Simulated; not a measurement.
Cr (bcc (W type)): measured values beside static-lattice DFT from the program (plane waves, PAW), each functional on its own relaxed cell.

Basis and source of the measured values:
- a, V: static lattice; 0 K; corrected for temperature and zero-point phonon effects; as given in H. Levämäki, M. P. J. Punkkinen, K. Kokko et al., Physical Review B (2014), arXiv:1402.3671
- B₀: static lattice; 0 K; corrected for temperature and zero-point phonon effects; sources disagree; as given in H. Levämäki, M. P. J. Punkkinen, K. Kokko et al., Physical Review B (2014), arXiv:1402.3671
- C11, C12, C44: 0 K or low temperature; 4 K; as given in Baptiste Bienvenu, Chu Chun Fu, Emmanuel Clouet, Acta Materialia (2020), arXiv:2105.09651

```json
[
 {"quantity": "a (Å)", "measured": "(withheld)", "PBE": "2.866", "PBEsol": "2.814", "r²SCAN": "2.962"},
 {"quantity": "V (Å³/atom)", "measured": "(withheld)", "PBE": "11.77", "PBEsol": "11.15", "r²SCAN": "12.99"},
 {"quantity": "B₀ (GPa)", "measured": "(withheld)", "PBE": "182", "PBEsol": "282", "r²SCAN": "108"},
 {"quantity": "C11 (GPa)", "measured": "(withheld)", "PBE": "–", "PBEsol": "534", "r²SCAN": "–"},
 {"quantity": "C12 (GPa)", "measured": "(withheld)", "PBE": "–", "PBEsol": "156", "r²SCAN": "–"},
 {"quantity": "C44 (GPa)", "measured": "(withheld)", "PBE": "–", "PBEsol": "105", "r²SCAN": "–"}
]
```

Question: Complete the blanks.

Answer: 
- a (Å), measured: 2.877
- V (Å³/atom), measured: 11.91
- B₀ (GPa), measured: 194
- C11 (GPa), measured: 394
- C12 (GPa), measured: 88.0
- C44 (GPa), measured: 104

Errors where the measurement is reduced to the static lattice: a: PBE -0.4 %, PBEsol -2.2 %, r²SCAN 2.9 %; V: PBE -1.2 %, PBEsol -6.4 %, r²SCAN 9.1 %.

Where the basis is not the static lattice, differences also hold thermal and zero-point effects, which the calculations leave out.

Spin orders computed, not proven ground states: Cr, bcc (W type) with PBE antiferromagnetic; Cr, bcc (W type) with r²SCAN antiferromagnetic. Began spin-polarised and lost the moments: Cr, bcc (W type) with PBEsol. All cells were relaxed under the symmetry of their starts (and spin orders); stability against distortions was not tested throughout. Cells of antiferromagnets are given as chemical subcells.

Potentials: the earlier of the program's two PAW sets. The files were generated under PBE; for other functionals the program regenerates the frozen cores, and for LDA and PBEsol the local potential too.

The program is a plane-wave DFT code.
